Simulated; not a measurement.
InSb:
```
InSb
1.0
    0.00000     3.22488     3.22488
    3.22488     0.00000     3.22488
    3.22488     3.22488     0.00000
Sb In
1 1
Direct
  0.75000   0.75000   0.75000
  0.00000   0.00000   0.00000
```

Relaxed with LDA.

### Question
List the phonon frequencies at the special points (DFPT on a 4×4×4 q-mesh, Fourier-interpolated; LDA in a plane-wave PAW code).

### Answer
In cm⁻¹; no LO–TO term at Γ, as the run had none.

| q | frequencies |
|---|---|
| Γ | 0 0 0 178 178 178 |
| X | 38 38 144 151 174 174 |
| U | 43 53 131 142 173 180 |
| K | 43 53 131 142 173 180 |
| L | 32 32 128 159 177 177 |
| W | 52 58 131 134 174 180 |

Space group F-43m (zinc blende). Symmetry was held in the LDA relaxation; phonons on a q-mesh show no instability. The measured gap is 0.26 eV (E0, Γ; static lattice; as given in arXiv:2302.06325), which this level misses. As this level gives no gap, phonon frequencies hold no LO–TO term and depend on the k-mesh and smearing (Fermi–Dirac, 0.1 eV here). Spin–orbit coupling is left out wherever it is not named.

Potentials: the later of the program's two PAW sets.
